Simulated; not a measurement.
# BSi2+ (quintet): correlated methods under varied settings, part 2 of 2

Gaussian basis; the settings change from run to run. Earlier steps stand in the parts before.

## Step 6: CCSD(T) on UHF/cc-pVDZ

in.yaml

```yaml
crystal:
  periodic: [false, false, false]
  atoms:
    - {symbol: Si, position_ang: [0.000000, 0.000000, 1.954501]}
    - {symbol: B, position_ang: [0.000000, 0.000000, 0.000000]}
    - {symbol: Si, position_ang: [0.000000, 0.000000, -1.954501]}
basis:
  gaussian: {orbitals: cc-pVDZ}
total_charge: 1
magnetization: {spin_polarized: true, initial_magnetization: 4}
correlation: {method: ccsd_t, electrons: outside_noble_gas}
scf: {lower_state_search: light}
output: {forces: true}
```

Command:

```console
$ dft run in.yaml --threads 1 --pin off --events-out ev --progress --plain --max-ram 2393MiB
```

The log of the run:

```text
Functional definition: HF
  name "HF"
  cite "Fock, Z. Phys. 61, 126 (1930) doi:10.1007/BF01340294"
  parent pbe
  exchange = exact_x
  correlation = 0
503 factors; integrals over basis functions are off by at most 9.8e-4 eV
mean field evaluation 1: about -16382.3969 eV, gradient 9.3e0 eV
mean field evaluation 2: about -16382.6155 eV, gradient 9.1e0 eV
mean field evaluation 4: about -16383.6100 eV, gradient 1.6e0 eV
mean field evaluation 8: about -16383.7045 eV, gradient 2.4e-1 eV
mean field evaluation 16: about -16383.7074 eV, gradient 7.6e-3 eV
mean field evaluation 32: about -16383.7811 eV, gradient 6.2e-1 eV
mean field evaluation 64: about -16383.7074 eV, gradient 5.0e-3 eV
mean field evaluation 96: about -16383.7074 eV, gradient 2.1e-6 eV
mean field evaluation 128: about -16382.9737 eV, gradient 4.6e0 eV
mean field evaluation 160: about -16383.9318 eV, gradient 5.7e-2 eV
mean field evaluation 192: about -16382.1977 eV, gradient 7.1e-1 eV
mean field evaluation 224: about -16383.9276 eV, gradient 2.0e-1 eV
mean field evaluation 256: about -16383.9332 eV, gradient 1.9e-3 eV
mean field evaluation 288: about -16382.3787 eV, gradient 3.3e-4 eV
mean field evaluation 320: about -16381.1904 eV, gradient 3.1e0 eV
mean field evaluation 352: about -16381.9978 eV, gradient 3.8e-1 eV
mean field evaluation 384: about -16382.0721 eV, gradient 1.4e-2 eV
mean field evaluation 416: about -16381.1373 eV, gradient 2.1e-3 eV
mean field evaluation 448: about -16380.1909 eV, gradient 7.4e0 eV
mean field evaluation 480: about -16378.8077 eV, gradient 1.1e1 eV
mean field evaluation 512: about -16382.1223 eV, gradient 1.0e-3 eV
mean field evaluation 544: about -16382.0262 eV, gradient 2.2e-2 eV
mean field evaluation 576: about -16383.7074 eV, gradient 7.4e-3 eV
mean field evaluation 608: about -16381.6867 eV, gradient 2.8e-4 eV
mean field evaluation 640: about -16380.4602 eV, gradient 6.8e-2 eV
mean field evaluation 672: about -16380.0660 eV, gradient 1.2e-2 eV
mean field evaluation 704: about -16383.4731 eV, gradient 9.7e-1 eV
mean field evaluation 736: about -16382.1135 eV, gradient 2.2e-1 eV
mean field evaluation 768: about -16382.0000 eV, gradient 3.6e-1 eV
mean field evaluation 800: about -16380.6933 eV, gradient 7.8e-1 eV
mean field evaluation 832: about -16381.3598 eV, gradient 2.8e0 eV
mean field evaluation 864: about -16380.6729 eV, gradient 1.1e-3 eV
mean field evaluation 896: about -16380.9893 eV, gradient 9.8e0 eV
mean field evaluation 928: about -16383.0475 eV, gradient 2.7e0 eV
mean field evaluation 960: about -16383.7887 eV, gradient 8.8e-1 eV
mean field evaluation 992: about -16378.8466 eV, gradient 8.6e0 eV
mean field evaluation 1024: about -16383.9330 eV, gradient 4.2e-2 eV
mean field evaluation 1056: about -16383.3770 eV, gradient 3.0e0 eV
mean field evaluation 1088: about -16383.9327 eV, gradient 6.2e-2 eV
mean field evaluation 1120: about -16383.9332 eV, gradient 3.4e-3 eV
mean field evaluation 1152: about -16381.9469 eV, gradient 7.3e0 eV
mean field evaluation 1184: about -16383.9331 eV, gradient 3.4e-3 eV
mean field evaluation 1216: about -16383.9321 eV, gradient 3.7e-2 eV
mean field evaluation 1248: about -16377.7592 eV, gradient 1.0e1 eV
mean field evaluation 1280: about -16379.1228 eV, gradient 5.2e0 eV
mean field -16383.93315870 eV, -602.0984381535 hartree, gradient 4.5e-9 eV, S^2 6.016312; 21 other end points of the search recorded, 0 dependent functions left out
determinant -16383.93315870 eV, -602.0984381535 hartree, with singles and doubles -16389.53978571 eV, -602.3044778958 hartree
determinant -16383.70739959 eV, -602.0901416593 hartree, with singles and doubles -16389.65870480 eV, -602.3088480919 hartree
determinant -16382.37873990 eV, -602.0413143164 hartree, with singles and doubles -16387.73984692 eV, -602.2383313651 hartree
determinant -16382.12232373 eV, -602.0318911956 hartree, with singles and doubles -16387.80055796 eV, -602.2405624549 hartree
determinant -16382.07208244 eV, -602.0300448623 hartree, with singles and doubles -16387.19994004 eV, -602.2184901535 hartree
determinant -16382.02630629 eV, -602.0283626200 hartree, with singles and doubles -16387.47846345 eV, -602.2287257001 hartree
determinant -16381.68667433 eV, -602.0158813754 hartree, with singles and doubles -16387.84502725 eV, -602.2421966710 hartree
determinant -16381.13725975 eV, -601.9956907622 hartree, with singles and doubles -16386.95271856 eV, -602.2094049316 hartree
determinant -16380.68767754 eV, -601.9791689206 hartree, with singles and doubles -16387.41412541 eV, -602.2263613206 hartree
determinant -16380.67287967 eV, -601.9786251090 hartree, with singles and doubles -16386.17986052 eV, -602.1810029224 hartree
determinant -16380.46070442 eV, -601.9708278124 hartree, with singles and doubles -16387.08086911 eV, -602.2141143776 hartree
determinant -16383.93315870 eV, -602.0984381535 hartree, with singles and doubles -16389.57703335 eV, -602.3058467215 hartree
determinant -16383.70739959 eV, -602.0901416593 hartree, with singles and doubles -16389.65825959 eV, -602.3088317307 hartree
mean field evaluation 1312: about -16383.7074 eV, gradient 1.3e-3 eV
11 core orbitals not correlated: weight in the atoms' cores, before any rotation towards them, 1.000 or more for the frozen orbitals, at most 0.000 for the correlated occupied ones
reference -16383.70739959 eV, -602.0901416593 hartree; 7, 3 occupied and 32, 36 virtual orbitals, 503 factors
second order -4.77177097 eV of doubles, -0.00000000 eV of singles
cycle   1  -5.49779171 eV  change   -7.8e-1 eV  update   1.0e-1
cycle   2  -5.88396025 eV  change   -3.9e-1 eV  update   4.7e-2
cycle   3  -5.94147153 eV  change   -5.8e-2 eV  update   2.2e-2
cycle   4  -5.95110112 eV  change   -9.6e-3 eV  update   1.1e-2
cycle   5  -5.95130524 eV  change   -2.0e-4 eV  update   4.0e-3
cycle   6  -5.95069055 eV  change    6.1e-4 eV  update   1.3e-3
cycle   7  -5.95082854 eV  change   -1.4e-4 eV  update   4.5e-4
cycle   8  -5.95091527 eV  change   -8.7e-5 eV  update   1.9e-4
cycle   9  -5.95084358 eV  change    7.2e-5 eV  update   8.3e-5
cycle  10  -5.95085474 eV  change   -1.1e-5 eV  update   3.4e-5
cycle  11  -5.95086069 eV  change   -5.9e-6 eV  update   1.2e-5
cycle  12  -5.95085995 eV  change    7.4e-7 eV  update   3.3e-6
cycle  13  -5.95085885 eV  change    1.1e-6 eV  update   1.3e-6
cycle  14  -5.95085738 eV  change    1.5e-6 eV  update   5.6e-7
perturbative correction -0.37225601 eV, -0.0136801560 hartree
WARN: these amplitudes may be one of several solutions (largest doubles amplitude 0.14, level shift 0.23 eV)
the calculation of the forces begins
Total energy: -16390.03051298 eV, -602.3225117904 hartree
Atom 0 at     0.000000     0.000000     1.954501 Å, force    -0.000000    -0.000000     0.771306 eV/Å
Atom 1 at     0.000000     0.000000     0.000000 Å, force    -0.000000     0.000000    -0.000000 eV/Å
Atom 2 at     0.000000     0.000000    -1.954501 Å, force     0.000000     0.000000    -0.771306 eV/Å
Dipole moment:    -0.000000     0.000000     0.000000 e Å
```

It took 16 s on 1 thread of Intel Xeon Platinum 8488C, shared host.

From the report: ⟨S²⟩ of the determinant 6.015 (pure quintet: 6.00); correlation -6.3231 eV; T1 0.037; largest double amplitude 0.14. The report flags that the cluster equations may have other roots.

## Step 7: BCCD/6-31G

Edit in.yaml of step 6 so:

```diff
@@ -7,7 +7,7 @@
 basis:
-  gaussian: {orbitals: cc-pVDZ}
+  gaussian: {orbitals: 6-31G}
 total_charge: 1
 magnetization: {spin_polarized: true, initial_magnetization: 4}
-correlation: {method: ccsd_t, electrons: outside_noble_gas}
-scf: {lower_state_search: light}
+hamiltonian: {xc: {name: r2SCAN}}
+correlation: {method: bccd, electrons: outside_noble_gas}
 output: {forces: true}
```

Same command.

The log of the run:

```text
Functional definition: r2SCAN
  name "r2SCAN"
  cite "Furness, Kaplan, Ning, Perdew & Sun, J. Phys. Chem. Lett. 11, 8208 (2020) doi:10.1021/acs.jpclett.0c02405"
  cite "Furness, Kaplan, Ning, Perdew & Sun, J. Phys. Chem. Lett. 11, 9248 (2020) doi:10.1021/acs.jpclett.0c03077"
  parent r2scan
  parameter k0 = 0.174
  parameter k1 = 0.065
  parameter a1 = 4.9479
  exchange = r2scan_x(k0 = k0, k1 = k1, a1 = a1)
  correlation = r2scan_c
406 factors; integrals over basis functions are off by at most 8.9e-5 eV
mean field evaluation 1: about -16410.5343 eV, gradient 1.9e1 eV
mean field evaluation 2: about -16410.5330 eV, gradient 1.9e1 eV
mean field evaluation 4: about -16413.5540 eV, gradient 2.6e0 eV
mean field evaluation 8: about -16413.6153 eV, gradient 4.1e-2 eV
mean field evaluation 16: about -16413.6154 eV, gradient 2.6e-6 eV
mean field evaluation 32: about -16412.1879 eV, gradient 2.9e-1 eV
mean field evaluation 64: about -16413.5861 eV, gradient 1.2e0 eV
mean field evaluation 96: about -16408.8243 eV, gradient 2.0e1 eV
mean field evaluation 128: about -16413.6154 eV, gradient 2.7e-6 eV
mean field -16413.61535917 eV, -603.1892389016 hartree, gradient 2.7e-6 eV, S^2 6.002972; 11 other end points of the search recorded, 0 dependent functions left out
11 core orbitals not correlated: weight in the atoms' cores, before any rotation towards them, 1.000 or more for the frozen orbitals, at most 0.000 for the correlated occupied ones
reference -16381.30835994 eV, -602.0019785782 hartree; 7, 3 occupied and 17, 21 virtual orbitals, 406 factors
second order -3.38353494 eV of doubles, -0.22718522 eV of singles
cycle   1  -3.72810492 eV  change   -6.6e-1 eV  update   8.8e-2
cycle   2  -4.11266351 eV  change   -3.8e-1 eV  update   4.2e-2
cycle   3  -4.15750745 eV  change   -4.5e-2 eV  update   1.4e-2
cycle   4  -4.16642058 eV  change   -8.9e-3 eV  update   6.6e-3
cycle   5  -4.16807799 eV  change   -1.7e-3 eV  update   3.5e-3
cycle   6  -4.16699278 eV  change    1.1e-3 eV  update   1.5e-3
cycle   7  -4.16804386 eV  change   -1.1e-3 eV  update   4.9e-4
cycle   8  -4.16744578 eV  change    6.0e-4 eV  update   1.9e-4
cycle   9  -4.16761226 eV  change   -1.7e-4 eV  update   8.4e-5
cycle  10  -4.16757515 eV  change    3.7e-5 eV  update   3.8e-5
cycle  11  -4.16758338 eV  change   -8.2e-6 eV  update   1.3e-5
cycle  12  -4.16758298 eV  change    3.9e-7 eV  update   4.9e-6
cycle  13  -4.16758730 eV  change   -4.3e-6 eV  update   2.0e-6
cycle  14  -4.16758668 eV  change    6.2e-7 eV  update   7.4e-7
cycle  15  -4.16758744 eV  change   -7.5e-7 eV  update   2.7e-7
cycle  16  -4.16758713 eV  change    3.1e-7 eV  update   1.3e-7
WARN: these amplitudes may be one of several solutions (largest doubles amplitude 0.16, level shift 2.69 eV)
the calculation of the forces begins
Total energy: -16385.47594707 eV, -602.1551345803 hartree
Atom 0 at     0.000000     0.000000     1.954501 Å, force     0.000000    -0.000000     1.184545 eV/Å
Atom 1 at     0.000000     0.000000     0.000000 Å, force     0.000000     0.000000    -0.000000 eV/Å
Atom 2 at     0.000000     0.000000    -1.954501 Å, force     0.000000     0.000000    -1.184544 eV/Å
Dipole moment:     0.000000     0.000000     0.000000 e Å
```

Run time: 11 s. Hardware: 1 thread of Intel Xeon Platinum 8488C, shared host.

From the report: ⟨S²⟩ of the determinant 6.003 (pure quintet: 6.00); correlation -4.1676 eV; largest double amplitude 0.16. The report flags that the cluster equations may have other roots.

## Step 8: The runs in one table

 † marks a result that the program doubts.

```
                                           level         correlated  functions  energy (eV)   time
                          MP2 on ROHF/def2-SVP †            valence         50  -16382.4054  4.2 s
                               HF (ROHF)/cc-pVDZ                            50  -16383.8143  1.4 s
            CCSDT(Q)/STO-3G (on PBE0 orbitals) †  outside noble gas         23  -16199.1386  3.9 s
NEVPT2(6,5)/6-31G (excited root 3 of an average)                all         35  -16383.3403  2.8 s
                        CCSD(T) on UHF/cc-pVDZ †  outside noble gas         50  -16390.0305   16 s
               BCCD/6-31G (on r2SCAN orbitals) †  outside noble gas         35  -16385.4759   11 s
```

## Step 9: Results

The summary covers parts 1 to 2.

| quantity | value |
| --- | --- |
| runs | 6 |
| quickest | HF (ROHF)/cc-pVDZ, 1.4 s |
| slowest | CCSD(T) on UHF/cc-pVDZ †, 16 s |

In words: Total energies in different bases, with other cores or another treatment of relativity can't be set against each other. CCSD(T) on UHF/cc-pVDZ † took 12 times as long as HF (ROHF)/cc-pVDZ; the jobs differ in more than the method.
